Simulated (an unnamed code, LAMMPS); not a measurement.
# Rutile GeO2: properties by level of theory

Reference values: lattice constant a 4.397 Å (measured, temperature not stated, not corrected to a static lattice; as tabulated in Saito and Ono (2011), arXiv:1008.4998); lattice parameter c 2.862 Å (measured, room temperature, not corrected to a static lattice; as tabulated in Hiroi (2015), arXiv:1503.02262).

```json
[
 {"level (code)": "ionic model pedone2006 (rigid ions, LAMMPS)", "lattice constant a (Å)": "4.426", "lattice parameter c (Å)": "2.880"},
 {"level (code)": "ionic model woodley1999 (rigid ions, LAMMPS)", "lattice constant a (Å)": "4.306", "lattice parameter c (Å)": "2.971"},
 {"level (code)": "LDA (unnamed code)", "lattice constant a (Å)": "4.379", "lattice parameter c (Å)": "2.865"},
 {"level (code)": "PBEsol (unnamed code)", "lattice constant a (Å)": "4.428", "lattice parameter c (Å)": "2.884"},
 {"level (code)": "PBE-D4 (unnamed code)", "lattice constant a (Å)": "4.448", "lattice parameter c (Å)": "2.898"},
 {"level (code)": "rVV10 (unnamed code)", "lattice constant a (Å)": "4.495", "lattice parameter c (Å)": "2.933"}
]
```

Differences from the reference values (errors of the level alone only where the reference is corrected to a static lattice):

```json
[
 {"level": "ionic model pedone2006", "lattice constant a (%)": "+0.66", "lattice parameter c (%)": "+0.63"},
 {"level": "ionic model woodley1999", "lattice constant a (%)": "-2.07", "lattice parameter c (%)": "+3.81"},
 {"level": "LDA", "lattice constant a (%)": "-0.41", "lattice parameter c (%)": "+0.10"},
 {"level": "PBEsol", "lattice constant a (%)": "+0.71", "lattice parameter c (%)": "+0.77"},
 {"level": "PBE-D4", "lattice constant a (%)": "+1.16", "lattice parameter c (%)": "+1.26"},
 {"level": "rVV10", "lattice constant a (%)": "+2.23", "lattice parameter c (%)": "+2.48"}
]
```

Nearest: lattice constant a, not ranked (reference at room or unstated temperature); lattice parameter c, not ranked (reference at room or unstated temperature). Empirical potentials aren't ranked on values they can be fitted to.

Empirical potentials (ionic model pedone2006, ionic model woodley1999) are fitted to chosen data: where that held the value shown, agreement is built in, and what lay outside the fit can be far off.

The unnamed code's density-functional and Hartree–Fock values are scalar-relativistic unless marked +SOC, with PAW data made under PBE.

Differences are worked out from the printed values.

The unnamed code is a first-principles code.
